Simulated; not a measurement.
# Rock-salt RbCl

Calculation: r²SCAN-D4 (plane waves, PAW).

Numerical settings: plane-wave cutoff 560 eV, 10×10×10 k mesh, Fermi–Dirac smearing 0.01 eV, scalar-relativistic PAW data made under PBE.

Cell: relaxed at this level.

```json
{
 "equilibrium_volume_per_atom": "35.77 Å³/atom",
 "lattice_parameter_a": "6.590 Å",
 "band_gap": "5.59 eV"
}
```

Measured, for comparison: band gap 8.5 eV (temperature not stated, not corrected to a static lattice, our sources range from 8.29 to 8.50; as tabulated in Aguado et al. (1998), arXiv:cond-mat/9809176); equilibrium volume per atom 34.84 Å³/atom, lattice constant a 6.532 Å (low temperature, zero-point motion not removed; as tabulated in Doll and Stoll (1998), arXiv:cond-mat/9801031). Computed (rounded) less measured: equilibrium volume per atom +2.7 %, lattice constant a +0.9 %.

Spin–orbit coupling is not included.

The computed numbers hold no vibrational or temperature effects.

Computing time: around 40 core-seconds (rough).

The program is a code for electronic structure.
